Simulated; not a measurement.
SnAu (NiAs type, space group No. 194), DFT-r²SCAN with PAW potentials, all energies at zero smearing, with the estimated change up to a 700 eV cutoff added, with one set of potentials and settings (totals compare only within such a set). Cell of 4 atoms (2 Sn, 2 Au): -38404.813 eV.

| element | reference phase | E (eV/atom) |
|---|---|---|
| Sn | Fd-3m, 2 atoms in the cell | -6038.6401 |
| Au | Fm-3m, 1 atoms in the cell | -13163.5078 |

Formation energy per atom, worked out: (-38404.813 − 2×(-6038.6401) − 2×(-13163.5078))/4 = -0.129 eV/atom (-12 kJ per mol of atoms), at 0 K, without zero-point energy or fitted corrections.

Measured, for comparison: ΔH_f (eV/atom) -0.16 [room temperature; 298 K; as given in Amanda Wang, Ryan Kingsbury, Matthew McDermott et al., Scientific Reports (2021), doi:10.1038/s41598-021-94550-5] against -0.13. The calculation is for a static lattice.

Space group P6_3/mmc (NiAs type). The workflow started from a Materials Project entry (that database holds measured and hypothetical structures alike); the Crystallography Open Database files this formula in space group No. 194, but the cells were not matched. Whether it is the stable phase at ambient conditions was not checked. The cell was relaxed with r²SCAN under the symmetry of its start; of distortions, only those at the zone centre were tested. The references are the lowest solids computed at this level: for Sn that is grey tin (diamond structure), while the measured value at 298 K refers to white tin, so part of the difference between the two formation energies comes from the reference. Spin–orbit coupling is left out wherever it is not named.

Potentials: the later of the program's two PAW sets.
